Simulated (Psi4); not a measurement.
# C2H4S (thiirane) at B3LYP/6-31G(d) (spherical functions)

Aim: the vertical singlet–triplet gap of C2H4S (thiirane) at B3LYP/6-31G* (spherical functions), from 2 runs. 

The calculation is run with Psi4 1.11.

**Experimental background.**

NIST CCCBDB quotes, for the gas: dipole moment 1.85 D.

How close the calculation comes is told below.

**1. The molecule**

The species is C2H4S (7 atoms), meant as a singlet with charge 0. SMILES: `C1CS1`. The coordinates come from a PBE0-D4/def2-TZVP relaxation.

Bond lengths: C1–C2 1.478 Å, C1–S3 1.802 Å, C2–S3 1.802 Å, C1–H4 1.084 Å, C1–H5 1.084 Å, C2–H6 1.084 Å, C2–H7 1.084 Å. Some angles: C1–C2–S3 65.8°, C2–C1–S3 65.8°, C1–S3–C2 48.4°, C1–C2–H6 118.1°, C1–C2–H7 118.1°, S3–C2–H6 115.4°, S3–C2–H7 115.4°, C2–C1–H4 118.1°, C2–C1–H5 118.1°, S3–C1–H4 115.4°.

**2. Energy and gradient at B3LYP/6-31G(d) (spherical functions)**

input.inp reads:

```
memory 1600 mb

molecule system {
  0 1
  C
  C 1 R2
  S 1 R3 2 A3
  H 1 R4 2 A4 3 D4
  H 1 R5 4 A5 2 D5
  H 2 R6 1 A6 4 D6
  H 2 R7 6 A7 1 D7

  R2 = 1.478298
  R3 = 1.801533
  A3 = 65.77729
  R4 = 1.083993
  A4 = 118.08285
  D4 = -107.0767
  R5 = 1.083997
  A5 = 114.99531
  D5 = 146.87267
  R6 = 1.083991
  A6 = 118.08333
  D6 = 145.84728
  R7 = 1.083993
  A7 = 114.99548
  D7 = 146.87396
  units angstrom
  symmetry c1
}

set basis 6-31G*
set reference rks
set puream true
set e_convergence 1e-09
set d_convergence 1e-08
set scf_type pk
set dft_radial_points 99
set dft_spherical_points 590

energy_value, wavefunction = gradient('b3lyp', return_wfn=True)
oeprop(wavefunction, 'LOWDIN_CHARGES', 'MULLIKEN_CHARGES', 'MAYER_INDICES', title='B3LYP')
```

On the command line:

```sh
$ psi4 -i input.inp -o input.out -n 1
```

input.out:

```text
[...]
  Running in c1 symmetry.
[...]
  Nuclear repulsion =  101.815070374623104
[...]
  Multiplicity = 1
[...]
  Nalpha       = 16
  Nbeta        = 16
[...]
    Number of basis functions: 54
[...]
   @RKS iter   1:  -476.59767336849518   -4.27189e-02   1.05904e-02 ADIIS/DIIS
[...]
   @RKS iter  10:  -476.77837821114309    0.00000e+00   4.83703e-09 DIIS
[...]
    Orbital Energies [Eh]
    ---------------------
    Doubly Occupied:
       1A    -88.848788     2A    -10.220176     3A    -10.219931
       4A     -7.926085     5A     -5.890425     6A     -5.887185
       7A     -5.879110     8A     -0.870891     9A     -0.623297
      10A     -0.616681    11A     -0.496911    12A     -0.453983
      13A     -0.389749    14A     -0.323945    15A     -0.318481
      16A     -0.225211
[...]
  @RKS Final Energy:  -476.77837821114309
   => Energetics <=
    Nuclear Repulsion Energy =            101.8150703746231045
    One-Electron Energy =                -856.8860615793951183
    Two-Electron Energy =                 309.0083684869455283
    DFT Exchange-Correlation Energy =     -30.7157554933166352
    Empirical Dispersion Energy =           0.0000000000000000
    VV10 Nonlocal Energy =                  0.0000000000000000
    Total Energy =                       -476.7783782111430924
[...]
 Multipole Moments:
 ------------------------------------------------------------------------------------
     Multipole            Electronic (a.u.)      Nuclear  (a.u.)        Total (a.u.)
 ------------------------------------------------------------------------------------
 L = 1.  Multiply by 2.5417464519 to convert [e a0] to [Debye]
 Dipole X            :          0.0000009           -0.0000014           -0.0000004
 Dipole Y            :          3.4357129           -4.2442837           -0.8085707
 Dipole Z            :         -0.0000159            0.0000216            0.0000057
 Magnitude           :                                                    0.8085707
[...]
  -Total Gradient:
     Atom            X                  Y                   Z
    ------   -----------------  -----------------  -----------------
       1       -0.000002175742     0.007516541512     0.005814422662
       2        0.000001132088     0.007512436763    -0.005812454585
       3        0.000000003156    -0.020793783910    -0.000000676416
       4        0.001408981919     0.001440078784     0.001748062776
       5       -0.001406818576     0.001439097491     0.001746653349
       6       -0.001410121836     0.001440751617    -0.001748208145
       7        0.001408999006     0.001440082662    -0.001747800125
[...]
  Mulliken Charges: (a.u.)
   Center  Symbol    Alpha    Beta     Spin     Total
       1     C     3.18737  3.18737  0.00000 -0.37474
       2     C     3.18737  3.18737  0.00000 -0.37474
       3     S     8.00343  8.00343  0.00000 -0.00687
       4     H     0.40546  0.40546  0.00000  0.18908
       5     H     0.40546  0.40546  0.00000  0.18908
       6     H     0.40546  0.40546  0.00000  0.18909
       7     H     0.40546  0.40546  0.00000  0.18909
   Total alpha = 16.00000, Total beta = 16.00000, Total charge = -0.00000
  Lowdin Charges: (a.u.)
[...]
```

It took 12 s on 1 thread of Intel Xeon Platinum 8488C (Sapphire Rapids), shared host; peak memory 0.81 GiB.

**3. The triplet at the same level**

c2h4s.in reads:

```
memory 1.6 GB

molecule {
  0 3
  C     -0.515770     0.123480    -0.520180
  C      0.600760    -0.036080     0.435470
  S     -0.898110    -0.923600     0.895080
  H     -0.448740    -0.388430    -1.473330
  H     -1.032050     1.076250    -0.547280
  H      0.855300     0.806520     1.068140
  H      1.438610    -0.658150     0.142080
  symmetry c1
  no_reorient
  no_com
}

set {
  basis                6-31G*
  reference            uks
  puream               true
  e_convergence        1e-09
  d_convergence        1e-08
  scf_type             pk
  dft_radial_points    99
  dft_spherical_points 590
  maxiter              100
}

energy_value, wavefunction = gradient('b3lyp', return_wfn=True)
oeprop(wavefunction, 'MAYER_INDICES', 'WIBERG_LOWDIN_INDICES', 'LOWDIN_CHARGES', title='B3LYP')
```

On the command line:

```sh
$ psi4 c2h4s.in c2h4s.out -n 1
```

c2h4s.out:

```text
[...]
  Running in c1 symmetry.
[...]
  Nuclear repulsion =  101.815066985219474
[...]
  Multiplicity = 3
[...]
  Nalpha       = 17
  Nbeta        = 15
[...]
    Number of basis functions: 54
[...]
   @UKS iter   1:  -476.35066692453307    2.04287e-01   1.27150e-02 ADIIS/DIIS
[...]
   @UKS iter  13:  -476.60448463446613   -8.52651e-13   4.08456e-09 DIIS
[...]
   @S^2 Observed:                2.005056139E+00
[...]
    Orbital Energies [Eh]
    ---------------------
    Alpha Occupied:
       1A    -88.918914     2A    -10.179545     3A    -10.179336
       4A     -7.987271     5A     -5.956949     6A     -5.947325
       7A     -5.942487     8A     -0.883444     9A     -0.643725
      10A     -0.615252    11A     -0.495708    12A     -0.457957
      13A     -0.380029    14A     -0.344296    15A     -0.330906
      16A     -0.302306    17A     -0.059627
    Alpha Virtual:
      18A      0.044632    19A      0.110295    20A      0.111421
      21A      0.145919    22A      0.216030    23A      0.233289
      24A      0.309962    25A      0.340563    26A      0.351383
[...]
  @UKS Final Energy:  -476.60448463446613
   => Energetics <=
    Nuclear Repulsion Energy =            101.8150669852194738
    One-Electron Energy =                -856.2678518304755926
    Two-Electron Energy =                 308.5788197942456463
    DFT Exchange-Correlation Energy =     -30.7305195834556386
    Empirical Dispersion Energy =           0.0000000000000000
    VV10 Nonlocal Energy =                  0.0000000000000000
    Total Energy =                       -476.6044846344661323
[...]
 Multipole Moments:
 ------------------------------------------------------------------------------------
     Multipole            Electronic (a.u.)      Nuclear  (a.u.)        Total (a.u.)
 ------------------------------------------------------------------------------------
 L = 1.  Multiply by 2.5417464519 to convert [e a0] to [Debye]
 Dipole X            :         24.8867874          -24.6546898            0.2320976
 Dipole Y            :         25.5931644          -25.3544743            0.2386900
 Dipole Z            :        -24.8027353           24.5714096           -0.2313257
 Magnitude           :                                                    0.4054057
[...]
  -Total Gradient:
     Atom            X                  Y                   Z
    ------   -----------------  -----------------  -----------------
       1        0.007120561178    -0.023247405823     0.041248477474
       2       -0.045075852651    -0.015785849728    -0.003422668718
       3        0.046492455428     0.047810366683    -0.046333294589
       4        0.001119403011    -0.000845831692     0.006780992570
       5        0.002649032712    -0.004687731920     0.004349953964
       6       -0.005386214142    -0.003543015233    -0.002528505163
       7       -0.006916850116     0.000302075516    -0.000097483092
[...]
```

Wall time 18 s (1 thread of Intel Xeon Platinum 8488C (Sapphire Rapids), shared host); peak memory 0.8 GiB.

**4. Outcome**

At B3LYP/6-31G* (spherical functions):

| quantity | value |
| --- | --- |
| singlet: total energy | -476.77838 Eh |
| singlet: dipole moment | 2.06 D |
| singlet: HOMO energy | -6.13 eV |
| singlet: LUMO energy | 0.39 eV |
| singlet: HOMO–LUMO gap | 6.52 eV |
| singlet: largest force on an atom | 1.069 eV/Å |
| triplet: total energy | -476.60448 Eh |
| triplet: dipole moment | 1.03 D |
| triplet: HOMO energy (highest over α and β) | -1.62 eV |
| triplet: ⟨S²⟩ | 2.005 |
| triplet: largest force on an atom | 4.176 eV/Å |
| vertical energy of the triplet above the singlet | 4.732 eV |

In words: At this shape the triplet lies 4.73 eV (457 kJ/mol) above the singlet. The largest force (singlet) is 1.07 eV/Å: the shape isn't a stationary point for this species at this level. Mulliken charges (singlet) run from -0.37 on C1 to +0.19 on H6; they depend strongly on the basis. At B3LYP/6-31G*: Experiment gives 1.85 D for the dipole moment (NIST CCCBDB), so the computed value is 0.21 D (11 %) too high.
